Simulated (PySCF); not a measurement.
# C3H5F3: geometry, NMR shifts, spin-spin couplings and electronic excitations

Wanted: the NMR shifts, spin-spin couplings and electronic excitations of C3H5F3 (`CCC(F)(F)F`), by calculation.

Computed with PySCF 2.14.0, with density-fitted response routines of our own, on a single molecule in the gas phase. Atoms are numbered from 0 throughout.

### Step 1. Starting geometry

11 atoms, charge 0, multiplicity 1; geometry from: MMFF94s.

Bonds of the start (Å): C0–C1 1.52, C1–C2 1.51, C2–F3 1.35, C2–F4 1.35, C2–F5 1.35, C0–H6 1.09, C0–H7 1.09, C0–H8 1.09, C1–H9 1.10, C1–H10 1.10.

### Step 2. Relaxing the molecule at PBE0-D3(BJ)/def2-SVP

The job: settings as JSON, then the geometry in Å.

```
{"job": {"xc": "PBE0", "basis": "def2-SVP", "d3": "d3bj", "grid": 1, "kind": "geom"}, "charge": 0, "multiplicity": 1}
C     -1.257462     0.234440     0.387023
C     -0.035070    -0.626686     0.117447
C      1.222328     0.201990    -0.021529
F      1.124830     1.076219    -1.045405
F      2.289323    -0.592024    -0.260249
F      1.476636     0.902835     1.103748
H     -1.141515     0.802200     1.315714
H     -1.427253     0.943045    -0.429869
H     -2.149207    -0.392995     0.482372
H      0.090707    -1.344503     0.935374
H     -0.193317    -1.204521    -0.799696
```

**Question.** This job is followed by: GIAO PBE0/pcSseg-1 NMR shielding, non-relativistic, gas phase; B3LYP/pcJ-1 indirect spin-spin coupling, non-relativistic, gas phase; TDDFT CAM-B3LYP/def2-SVPD, vertical, gas phase, core orbitals frozen in the response; GIAO wB97X-D/pcSseg-2 NMR shielding, non-relativistic, gas phase. What will the session give for the following? point group; rotational constants (main isotopes); ¹³C shifts against TMS (PBE0/pcSseg-1); ¹H shifts against TMS (PBE0/pcSseg-1, means over atoms taken as alike); ¹⁹F shifts against CFCl3 (PBE0/pcSseg-1, means over atoms taken as alike); largest coupling of the table (B3LYP/pcJ-1); lowest singlet (CAM-B3LYP/def2-SVPD); brightest single state of those computed; lowest triplet; vertical ionisation energy (ΔSCF); range of the shift of F3.

As calculated:

| quantity | value |
| --- | --- |
| point group | Cs |
| rotational constants (main isotopes) | 5.26, 2.77, 2.75 GHz |
| ¹³C shifts against TMS (PBE0/pcSseg-1) | 132.2, 30.5, 8.1 ppm |
| ¹H shifts against TMS (PBE0/pcSseg-1, means over atoms taken as alike) | 1.79, 1.13 ppm |
| ¹⁹F shifts against CFCl3 (PBE0/pcSseg-1, means over atoms taken as alike) | -85.7 ppm |
| measured, and computed on the same scale | F3 δ -70.0, -85.7 ppm |
| largest coupling of the table (B3LYP/pcJ-1) | ¹J(C,F) C2–F3, -341.5 Hz |
| lowest singlet (CAM-B3LYP/def2-SVPD) | 9.80 eV (127 nm), f = 0.001 |
| brightest single state of those computed | state 9, 11.41 eV, f = 0.207 |
| lowest triplet | 9.49 eV |
| vertical ionisation energy (ΔSCF) | 12.93 eV |
| range of the shift of F3 | -85.7 to -75.3 ppm |

The optimisation took 6 steps and gained 0.033 eV; among the close pairs (by a distance rule), C2–F4 changed most, from 1.351 to 1.337 Å. At PBE0/pcSseg-1: The widest tensor belongs to F3, F4, F5: span 172 ppm, with a paramagnetic part of -211 ppm. The one measured ¹⁹F shift is missed by -15.7 ppm (computed less measured, unscaled). Vibration, temperature and solvent are missing from the calculation, and it holds one conformer, so part of the miss against the measured shifts is not the functional's. In the run at B3LYP/pcJ-1, the largest coupling of the table is C2–F3 (mean over like pairs), -341.5 Hz, of which the Fermi-contact term gives -317.6 Hz. Density functionals describe couplings to fluorine poorly, F–F couplings above all, so those rows are rough. The first singlet state (HOMO−1→LUMO 0.93) lies at 9.80 eV and is weak; of the 10 states computed, the strongest absorption comes from state 9 at 11.41 eV. The lowest triplet lies 0.31 eV below the lowest singlet (triplets in Tamm-Dancoff, singlets in full TDDFT). The orbital energy would give 11.86 eV for ionisation, ΔSCF gives 12.93 eV. In ppm, F3 (with its like atoms) moves most: its shift spreads over 10.5 ppm, from -85.7 (PBE0/pcSseg-1) to -75.3 (wB97X-D/pcSseg-2). Most of that comes from the computed reference, not from the atom's own shielding.

**Sources of the measured values.**

From Wikipedia, Fluorine-19 nuclear magnetic resonance spectroscopy: ¹⁹F shift of F3, F4, F5 against CFCl3 (phase not stated) -70 ppm.

Wall time of the runs with 11 atoms in the input: PBE0/pcSseg-1 NMR shielding, 9 s; PBE0-D3(BJ)/def2-SVP geometry optimisation, 23 s; B3LYP/pcJ-1 indirect spin-spin coupling, 26 s; wB97X-D/pcSseg-2 NMR shielding, 40 s; TDDFT CAM-B3LYP/def2-SVPD, 1.9 min. They ran on one thread (processor not recorded). The times give a sense of scale, and aren't a controlled comparison.
